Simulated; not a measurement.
# AlH₃− (doublet): correlated methods under varied settings

Aim: run AlH₃− (doublet) at one geometry under a spread of methods and options, and see what each costs and gives.

Computed with an electronic-structure code, Gaussian basis. Level: the settings change from run to run.

20 further runs of the same task are left out: 3 for a known fault of the program, 5 that didn't finish, 12 set aside as unsound or not needed.

### Step 1. What is computed

The geometry is a PBE0/def2-TZVPD stationary point (not a proven minimum).

4 atoms, charge -1, spin multiplicity 2.

Atoms are counted from 1 here; the program's logs count them from 0.

Bond lengths: Al1–H2 1.640 Å, Al1–H3 1.640 Å, Al1–H4 1.640 Å. Angles: H2–Al1–H3 110.9°, H2–Al1–H4 110.9°, H3–Al1–H4 110.9°.

### Step 2. HF/6-31G*

File in.yaml:

```yaml
crystal:
  periodic: [false, false, false]
  atoms:
    - {symbol: Al, position_ang: [0.000089, -0.000115, -0.050932]}
    - {symbol: H, position_ang: [1.559162, 0.012743, 0.457166]}
    - {symbol: H, position_ang: [-0.790913, 1.346129, 0.450047]}
    - {symbol: H, position_ang: [-0.770631, -1.355790, 0.456190]}
basis:
  gaussian: {orbitals: "6-31G*"}
total_charge: -1
magnetization: {spin_polarized: false, initial_magnetization: 1}
hamiltonian: {xc: hf}
output: {forces: true, orbitals: {seedname: orbitals}}
```

Started as:

```sh
$ dft run in.yaml --threads 1 --pin off --events-out ev --progress --plain --max-ram 2393MiB
```

Standard output:

```text
Functional definition: HF
  name "HF"
  cite "Fock, Z. Phys. 61, 126 (1930) doi:10.1007/BF01340294"
  parent pbe
  exchange = exact_x
  correlation = 0
261 factors; integrals over basis functions are off by at most 6.1e-4 eV
mean field evaluation 1: about -6628.1327 eV, gradient 8.7e0 eV
mean field evaluation 2: about -6628.1420 eV, gradient 8.7e0 eV
mean field evaluation 4: about -6628.7794 eV, gradient 3.9e-1 eV
mean field evaluation 8: about -6628.7811 eV, gradient 1.6e-4 eV
mean field -6628.78109386 eV, -243.6032120500 hartree, gradient 2.2e-5 eV, S^2 0.750000; 0 other end points of the search recorded, 0 dependent functions left out
the calculation of the forces begins
reference -6628.78109386 eV, -243.6032120500 hartree; 9, 8 occupied and 16, 17 virtual orbitals, 261 factors
Total energy: -6628.78109386 eV, -243.6032120500 hartree
Atom 0 at     0.000089    -0.000115    -0.050932 Å, force     0.000078    -0.000100    -0.044344 eV/Å
Atom 1 at     1.559162     0.012743     0.457166 Å, force     0.038983     0.000326     0.014849 eV/Å
Atom 2 at    -0.790913     1.346129     0.450047 Å, force    -0.019784     0.033672     0.014671 eV/Å
Atom 3 at    -0.770631    -1.355790     0.456190 Å, force    -0.019277    -0.033898     0.014825 eV/Å
Dipole moment:     0.000016    -0.000020    -0.008947 e Å
```

Run time: 0.15 s. Hardware: 1 thread of Arm Neoverse V1, shared host.

### Step 3. MRCISD+Q(relaxed)(5,3)/6-31G

in.yaml: that of step 2 with these lines changed.

```diff
@@ -8,6 +8,6 @@
 basis:
-  gaussian: {orbitals: "6-31G*"}
+  gaussian: {orbitals: 6-31G}
 total_charge: -1
 magnetization: {spin_polarized: false, initial_magnetization: 1}
-hamiltonian: {xc: hf}
-output: {forces: true, orbitals: {seedname: orbitals}}
+hamiltonian: {pseudopotentials: {relativity: scalar}}
+correlation: {method: fic_mrcisd_q_relaxed, electrons: outside_noble_gas, active_space: {window: {electrons: 5, orbitals: 3}}}
```

Same command.

Standard output, cut to the lines that bear on the results:

```text
Functional definition: HF
  name "HF"
  cite "Fock, Z. Phys. 61, 126 (1930) doi:10.1007/BF01340294"
  parent pbe
[...]
234 factors; integrals over basis functions are off by at most 1.4e-4 eV
[...]
mean field -6638.93336218 eV, -243.9763010294 hartree, gradient 5.0e-6 eV, S^2 0.750000; 0 other end points of the search recorded, 0 dependent functions left out
reference -6638.93336218 eV, -243.9763010294 hartree; 9, 8 occupied and 10, 11 virtual orbitals, 234 factors
state -6638.93336218 eV, -243.9763010294 hartree
contracted CI cycle   1: correlation 0.00000000 eV, 0.0000000000 hartree, residual 8.19e0 eV
contracted CI cycle   2: correlation -1.58452439 eV, -0.0582301974 hartree, residual 1.40e0 eV
contracted CI cycle   3: correlation -1.65292307 eV, -0.0607438025 hartree, residual 4.40e-1 eV
contracted CI cycle   4: correlation -1.65880703 eV, -0.0609600341 hartree, residual 1.10e-1 eV
contracted CI cycle   5: correlation -1.65918998 eV, -0.0609741072 hartree, residual 2.71e-2 eV
contracted CI cycle   6: correlation -1.65921361 eV, -0.0609749756 hartree, residual 6.81e-3 eV
contracted CI cycle   7: correlation -1.65921509 eV, -0.0609750300 hartree, residual 1.72e-3 eV
contracted CI cycle   8: correlation -1.65921520 eV, -0.0609750340 hartree, residual 4.49e-4 eV
state -6638.93336218 eV, -243.9763010294 hartree; corrected -6640.68156639 eV, -244.0405463492 hartree
WARN: 2 active orbitals are nearly empty or full. The corrections depend on them more than the energy does, and are more stable in an active space without them
Total energy: -6640.68156639 eV, -244.0405463492 hartree
Relativity: scalar
```

Wall time 0.36 s (1 thread of Arm Neoverse V1, shared host).

From the report: 2 determinants; active occupations 2.00, 2.00, 1.00. The report marks this result as in doubt.

### Step 4. MP2 on ROHF/aug-cc-pVDZ

in.yaml: that of step 3 with these lines changed.

```diff
@@ -8,3 +8,3 @@
 basis:
-  gaussian: {orbitals: 6-31G}
+  gaussian: {orbitals: aug-cc-pVDZ}
 total_charge: -1
@@ -12,2 +12,2 @@
 hamiltonian: {pseudopotentials: {relativity: scalar}}
-correlation: {method: fic_mrcisd_q_relaxed, electrons: outside_noble_gas, active_space: {window: {electrons: 5, orbitals: 3}}}
+correlation: {method: mp2, electrons: outside_noble_gas}
```

The command is unchanged.

Standard output:

```text
Functional definition: HF
  name "HF"
  cite "Fock, Z. Phys. 61, 126 (1930) doi:10.1007/BF01340294"
  parent pbe
  exchange = exact_x
  correlation = 0
522 factors; integrals over basis functions are off by at most 4.8e-4 eV
mean field evaluation 1: about -6638.9760 eV, gradient 1.0e1 eV
mean field evaluation 2: about -6638.9751 eV, gradient 1.0e1 eV
mean field evaluation 4: about -6640.1614 eV, gradient 1.2e0 eV
mean field evaluation 8: about -6640.1945 eV, gradient 1.0e-3 eV
mean field -6640.19448843 eV, -244.0226465642 hartree, gradient 1.5e-6 eV, S^2 0.750000; 0 other end points of the search recorded, 0 dependent functions left out
mean field evaluation 16: about -6640.1731 eV, gradient 9.2e-1 eV
5 core orbitals not correlated: weight in the atoms' cores, before any rotation towards them, 1.000 or more for the frozen orbitals, at most 0.000 for the correlated occupied ones
reference -6640.19448843 eV, -244.0226465642 hartree; 4, 3 occupied and 45, 46 virtual orbitals, 522 factors
second order -2.48033090 eV of doubles, -0.01269961 eV of singles
Total energy: -6642.68751893 eV, -244.1142637455 hartree
Relativity: scalar
```

It took 0.45 s on 1 thread of Arm Neoverse V1, shared host.

### Step 5. MP2 on ROHF/aug-cc-pVDZ

in.yaml: that of step 4 with these lines changed.

```diff
@@ -11,3 +11,2 @@
 magnetization: {spin_polarized: false, initial_magnetization: 1}
-hamiltonian: {pseudopotentials: {relativity: scalar}}
 correlation: {method: mp2, electrons: outside_noble_gas}
```

Same command.

Standard output:

```text
Functional definition: HF
  name "HF"
  cite "Fock, Z. Phys. 61, 126 (1930) doi:10.1007/BF01340294"
  parent pbe
  exchange = exact_x
  correlation = 0
522 factors; integrals over basis functions are off by at most 4.8e-4 eV
mean field evaluation 1: about -6628.2458 eV, gradient 1.0e1 eV
mean field evaluation 2: about -6628.2451 eV, gradient 1.0e1 eV
mean field evaluation 4: about -6629.4305 eV, gradient 1.2e0 eV
mean field evaluation 8: about -6629.4633 eV, gradient 1.1e-3 eV
mean field -6629.46326434 eV, -243.6282813528 hartree, gradient 2.2e-6 eV, S^2 0.750000; 0 other end points of the search recorded, 0 dependent functions left out
mean field evaluation 16: about -6629.4419 eV, gradient 9.1e-1 eV
5 core orbitals not correlated: weight in the atoms' cores, before any rotation towards them, 1.000 or more for the frozen orbitals, at most 0.000 for the correlated occupied ones
reference -6629.46326434 eV, -243.6282813528 hartree; 4, 3 occupied and 45, 46 virtual orbitals, 522 factors
second order -2.47876574 eV of doubles, -0.01263500 eV of singles
Total energy: -6631.95466508 eV, -243.7198386415 hartree
```

Run time: 0.42 s. Hardware: 1 thread of Arm Neoverse V1, shared host.

### Step 6. CCSD(T)/aug-cc-pVDZ

in.yaml: that of step 5 with these lines changed.

```diff
@@ -10,3 +10,4 @@
 total_charge: -1
-magnetization: {spin_polarized: false, initial_magnetization: 1}
-correlation: {method: mp2, electrons: outside_noble_gas}
+magnetization: {spin_polarized: true, initial_magnetization: 1}
+hamiltonian: {xc: {name: PBE}}
+correlation: {method: ccsd_t, electrons: outside_noble_gas}
```

The command is unchanged.

Standard output, cut to the lines that bear on the results:

```text
Functional definition: PBE
  name "PBE"
  cite "Perdew, Burke & Ernzerhof, Phys. Rev. Lett. 77, 3865 (1996) doi:10.1103/PhysRevLett.77.3865"
  parent pbe
[...]
522 factors; integrals over basis functions are off by at most 4.8e-4 eV
[...]
mean field -6641.12382951 eV, -244.0567992190 hartree, gradient 4.1e-6 eV, S^2 0.752052; 1 other end points of the search recorded, 0 dependent functions left out
5 core orbitals not correlated: weight in the atoms' cores, before any rotation towards them, 1.000 or more for the frozen orbitals, at most 0.000 for the correlated occupied ones
reference -6629.13318034 eV, -243.6161509896 hartree; 4, 3 occupied and 45, 46 virtual orbitals, 522 factors
second order -2.63478200 eV of doubles, -0.17652029 eV of singles
cycle   1  -3.31645326 eV  change   -5.1e-1 eV  update   5.6e-2
[...]
cycle  10  -3.49941117 eV  change    2.7e-6 eV  update   6.7e-6
perturbative correction -0.07187321 eV, -0.0026412917 hartree
Total energy: -6632.70446472 eV, -243.7473932699 hartree
```

Run time: 2.4 s. Hardware: 1 thread of Arm Neoverse V1, shared host.

From the report: ⟨S²⟩ of the determinant 0.752 (pure doublet: 0.75); correlation -3.5713 eV; T1 0.032; largest double amplitude 0.03. The orbitals are Kohn-Sham ones, so correlation energy and T1 don't compare with those on Hartree-Fock orbitals.

### Step 7. MRCISD+Q(relaxed)(5,3)/def2-SVP

File in.yaml:

```yaml
crystal:
  periodic: [false, false, false]
  atoms:
    - {symbol: Al, position_ang: [0.000089, -0.000115, -0.050932]}
    - {symbol: H, position_ang: [1.559162, 0.012743, 0.457166]}
    - {symbol: H, position_ang: [-0.790913, 1.346129, 0.450047]}
    - {symbol: H, position_ang: [-0.770631, -1.355790, 0.456190]}
basis:
  gaussian: {orbitals: def2-SVP}
total_charge: -1
magnetization: {spin_polarized: false, initial_magnetization: 1}
correlation: {method: fic_mrcisd_q_relaxed, electrons: valence, active_space: {window: {electrons: 5, orbitals: 3}}}
```

Launched as before.

Standard output, cut to the lines that bear on the results:

```text
Functional definition: HF
  name "HF"
  cite "Fock, Z. Phys. 61, 126 (1930) doi:10.1007/BF01340294"
  parent pbe
[...]
317 factors; integrals over basis functions are off by at most 9.4e-4 eV
[...]
mean field -6627.17368104 eV, -243.5441407184 hartree, gradient 2.8e-6 eV, S^2 0.750000; 0 other end points of the search recorded, 0 dependent functions left out
reference -6627.17368104 eV, -243.5441407184 hartree; 9, 8 occupied and 24, 25 virtual orbitals, 317 factors
state -6627.17368104 eV, -243.5441407184 hartree
contracted CI cycle   1: correlation 0.00000000 eV, 0.0000000000 hartree, residual 1.25e1 eV
contracted CI cycle   2: correlation -2.69459142 eV, -0.0990244084 hartree, residual 1.92e0 eV
contracted CI cycle   3: correlation -2.77324777 eV, -0.1019149758 hartree, residual 4.88e-1 eV
contracted CI cycle   4: correlation -2.77910727 eV, -0.1021303083 hartree, residual 1.56e-1 eV
contracted CI cycle   5: correlation -2.77971451 eV, -0.1021526239 hartree, residual 4.12e-2 eV
contracted CI cycle   6: correlation -2.77975438 eV, -0.1021540892 hartree, residual 9.60e-3 eV
contracted CI cycle   7: correlation -2.77975653 eV, -0.1021541684 hartree, residual 2.45e-3 eV
contracted CI cycle   8: correlation -2.77975668 eV, -0.1021541738 hartree, residual 6.11e-4 eV
state -6627.17368104 eV, -243.5441407184 hartree; corrected -6630.13218930 eV, -243.6528638918 hartree
WARN: 2 active orbitals are nearly empty or full. The corrections depend on them more than the energy does, and are more stable in an active space without them
Total energy: -6630.13218930 eV, -243.6528638918 hartree
```

It took 0.48 s on 1 thread of Arm Neoverse V1, shared host.

From the report: 2 determinants; active occupations 2.00, 2.00, 1.00. The report marks this result as in doubt.

### Step 8. CISD/cc-pVDZ

in.yaml: that of step 7 with these lines changed.

```diff
@@ -8,5 +8,6 @@
 basis:
-  gaussian: {orbitals: def2-SVP}
+  gaussian: {orbitals: cc-pVDZ}
 total_charge: -1
 magnetization: {spin_polarized: false, initial_magnetization: 1}
-correlation: {method: fic_mrcisd_q_relaxed, electrons: valence, active_space: {window: {electrons: 5, orbitals: 3}}}
+correlation: {active_space: {ras: {orbitals: [8, 1, 24], electrons: 17, max_holes: 2, max_particles: 2}, fixed_orbitals: true}}
+scf: {lower_state_search: full}
```

The command is unchanged.

Standard output:

```text
Functional definition: HF
  name "HF"
  cite "Fock, Z. Phys. 61, 126 (1930) doi:10.1007/BF01340294"
  parent pbe
  exchange = exact_x
  correlation = 0
308 factors; integrals over basis functions are off by at most 9.9e-4 eV
mean field evaluation 1: about -6628.5528 eV, gradient 9.1e0 eV
mean field evaluation 2: about -6628.5543 eV, gradient 9.1e0 eV
mean field evaluation 4: about -6629.2616 eV, gradient 4.3e-1 eV
mean field evaluation 8: about -6629.2645 eV, gradient 3.9e-4 eV
mean field evaluation 16: about -6629.0304 eV, gradient 4.2e0 eV
mean field evaluation 32: about -6629.2645 eV, gradient 1.3e-6 eV
mean field -6629.26450203 eV, -243.6209769726 hartree, gradient 2.0e-6 eV, S^2 0.750000; 3 other end points of the search recorded, 0 dependent functions left out
reference -6629.26450203 eV, -243.6209769726 hartree; 9, 8 occupied and 24, 25 virtual orbitals, 308 factors
state -6632.29670515 eV, -243.7324083822 hartree
Total energy: -6632.29670515 eV, -243.7324083822 hartree
```

Wall time 3 s (1 thread of Arm Neoverse V1, shared host).

From the report: 48,490 determinants.

### Step 9. CCSDT on ROHF/def2-mTZVP

File in.yaml:

```yaml
crystal:
  periodic: [false, false, false]
  atoms:
    - {symbol: Al, position_ang: [0.000089, -0.000115, -0.050932]}
    - {symbol: H, position_ang: [1.559162, 0.012743, 0.457166]}
    - {symbol: H, position_ang: [-0.790913, 1.346129, 0.450047]}
    - {symbol: H, position_ang: [-0.770631, -1.355790, 0.456190]}
basis:
  gaussian: {orbitals: def2-mTZVP}
total_charge: -1
magnetization: {spin_polarized: false, initial_magnetization: 1}
correlation: {method: ccsdt, electrons: outside_noble_gas, diis_vectors: 12}
```

The command is unchanged.

Standard output, cut to the lines that bear on the results:

```text
Functional definition: HF
  name "HF"
  cite "Fock, Z. Phys. 61, 126 (1930) doi:10.1007/BF01340294"
  parent pbe
[...]
527 factors; integrals over basis functions are off by at most 2.4e-7 eV
[...]
mean field -6629.29205910 eV, -243.6219896766 hartree, gradient 2.7e-6 eV, S^2 0.750000; 0 other end points of the search recorded, 0 dependent functions left out
[...]
5 core orbitals not correlated: weight in the atoms' cores, before any rotation towards them, 1.000 or more for the frozen orbitals, at most 0.000 for the correlated occupied ones
reference -6629.29205910 eV, -243.6219896766 hartree; 4, 3 occupied and 22, 23 virtual orbitals, 527 factors
second order -1.49692156 eV of doubles, -0.01082751 eV of singles
cycle   1  -1.86376700 eV  change   -3.6e-1 eV  update   5.7e-2
[...]
cycle  13  -2.10776488 eV  change   -1.8e-7 eV  update   2.7e-7
Total energy: -6631.39982398 eV, -243.6994486070 hartree
```

Run time: 1.5 s. Hardware: 1 thread of Arm Neoverse V1, shared host.

From the report: correlation -2.1078 eV; T1 0.018; largest double amplitude 0.03.

### Step 10. CASSCF(3,10)/def2-SVP

in.yaml: that of step 9 with these lines changed.

```diff
@@ -8,5 +8,6 @@
 basis:
-  gaussian: {orbitals: def2-mTZVP}
+  gaussian: {orbitals: def2-SVP}
 total_charge: -1
 magnetization: {spin_polarized: false, initial_magnetization: 1}
-correlation: {method: ccsdt, electrons: outside_noble_gas, diis_vectors: 12}
+hamiltonian: {pseudopotentials: {relativity: scalar}}
+correlation: {active_space: {window: {electrons: 3, orbitals: 10}}}
```

Launched as before.

Standard output:

```text
Functional definition: HF
  name "HF"
  cite "Fock, Z. Phys. 61, 126 (1930) doi:10.1007/BF01340294"
  parent pbe
  exchange = exact_x
  correlation = 0
317 factors; integrals over basis functions are off by at most 9.4e-4 eV
mean field evaluation 1: about -6637.2817 eV, gradient 9.3e0 eV
mean field evaluation 2: about -6637.2837 eV, gradient 9.3e0 eV
mean field evaluation 4: about -6637.9534 eV, gradient 4.0e-1 eV
mean field evaluation 8: about -6637.9549 eV, gradient 4.3e-4 eV
mean field -6637.95488689 eV, -243.9403427257 hartree, gradient 2.7e-6 eV, S^2 0.750000; 0 other end points of the search recorded, 0 dependent functions left out
reference -6637.95488689 eV, -243.9403427257 hartree; 9, 8 occupied and 24, 25 virtual orbitals, 317 factors
state -6638.82700181 eV, -243.9723923578 hartree
Total energy: -6638.82700181 eV, -243.9723923578 hartree
Relativity: scalar
```

Wall time 3 s (1 thread of Arm Neoverse V1, shared host).

From the report: 450 determinants; active occupations 1.96, 1.00, 0.02, 0.01, 0.00, 0.00, 0.00, 0.00, 0.00, 0.00.

### Step 11. All runs side by side

Where basis and cores are those of an earlier UCCSDT(Q)/aug-cc-pVDZ run (-6632.8016 eV), and the state is the same kind, the miss against it is given. † marks a result that the program doubts.

| level | correlated | functions | energy (eV) | from UCCSDT(Q) (meV) | time |
| --- | --- | --- | --- | --- | --- |
| HF/6-31G* |  | 25 | -6628.7811 |  | 0.15 s |
| MRCISD+Q(relaxed)(5,3)/6-31G (relativity set) † | outside noble gas | 19 | -6640.6816 |  | 0.36 s |
| MP2 on ROHF/aug-cc-pVDZ (relativity set) | outside noble gas | 54 | -6642.6875 |  | 0.45 s |
| MP2 on ROHF/aug-cc-pVDZ | outside noble gas | 54 | -6631.9547 | 846.9 | 0.42 s |
| CCSD(T)/aug-cc-pVDZ (on PBE orbitals) | outside noble gas | 54 | -6632.7045 | 97.1 | 2.4 s |
| MRCISD+Q(relaxed)(5,3)/def2-SVP † | valence | 33 | -6630.1322 |  | 0.48 s |
| CISD/cc-pVDZ | all | 33 | -6632.2967 |  | 3 s |
| CCSDT on ROHF/def2-mTZVP | outside noble gas | 31 | -6631.3998 |  | 1.5 s |
| CASSCF(3,10)/def2-SVP (relativity set) |  | 33 | -6638.8270 |  | 3 s |

### Step 12. Summary of results

```
quantity                                        value
    runs                                            9
quickest                            HF/6-31G*, 0.15 s
 slowest  CASSCF(3,10)/def2-SVP (relativity set), 3 s
```

**Reading.** Total energies in different bases, with other cores or another treatment of relativity can't be set against each other. CASSCF(3,10)/def2-SVP (relativity set) took 20 times as long as HF/6-31G*; the jobs differ in more than the method. Among the correlated runs with a miss given, it spans +97 to +847 meV. Cores frozen from Kohn-Sham orbitals shift the total energy.
